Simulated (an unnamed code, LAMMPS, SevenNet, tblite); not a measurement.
# Ladder of methods for the bulk modulus of zinc-blende ZnS

Reference value: 77.1 GPa (measured, temperature not stated, not corrected to a static lattice, our sources range from 74.5 to 77.1; as tabulated in Toher et al. (2017), arXiv:1611.05714).

Task: What do ionic model grunwald2012, GFN1-xTB, SevenNet-l3i5, LDA, PBE, PBE-D3(BJ), PBE-D4, PBEsol-D3(BJ), r²SCAN-D4, LC-ωPBE, PBE0, Hartree–Fock give, and how far is each from the reference?

Result: 
```csv
level (code),value (GPa),cell (Å³/atom),difference (%)
"ionic model grunwald2012 (rigid ions, LAMMPS)",84.6,20.54,+9.7
GFN1-xTB (tblite),51.2,22.43,-34
SevenNet-l3i5,70.0,20.24,-9.2
LDA (unnamed code),86.5,18.57,+12.2
PBE (unnamed code),69.5,20.16,-9.9
PBE-D3(BJ) (unnamed code),76.6,19.42,-0.6
PBE-D4 (unnamed code),76.6,19.44,-0.6
PBEsol-D3(BJ) (unnamed code),84.4,18.69,+9.5
r²SCAN-D4 (unnamed code),80.8,19.35,+4.8
LC-ωPBE (unnamed code),89.4,19.08,+16.0
PBE0 (unnamed code),76.1,19.90,-1.3
Hartree–Fock (unnamed code),69.3,21.81,-10.1
```

The reference's temperature isn't stated, so close values are not ranked against it. Off by more than 20 %, or 28 % on the side where a correction would as a rule narrow the miss (bounds picked here): GFN1-xTB (-34 %).

The measured value isn't corrected to a static lattice, so vibrations enter the comparison. A static lattice is as a rule stiffer than a warm one, by over a tenth in soft solids.  GFN1-xTB: the method was fitted mainly to molecules. GFN1-xTB: the run uses a supercell at the zone centre in place of a k mesh. Hartree–Fock: the cell is over a tenth larger than the published one: the level's own overestimate, as it leaves out electron correlation. Each level is taken at its own relaxed cell. Cutoffs and k meshes differ between the levels. The unnamed code's density-functional and Hartree–Fock values are scalar-relativistic unless marked +SOC, with PAW data made under PBE.

Empirical potentials (ionic model grunwald2012) are fitted to chosen data: where that held the value shown, agreement is built in, and what lay outside the fit can be far off. Machine-learned potentials (SevenNet-l3i5) are trained on DFT data: a solid inside that data is no test of them.

Differences are worked out from the printed values.

The unnamed code is a first-principles code.
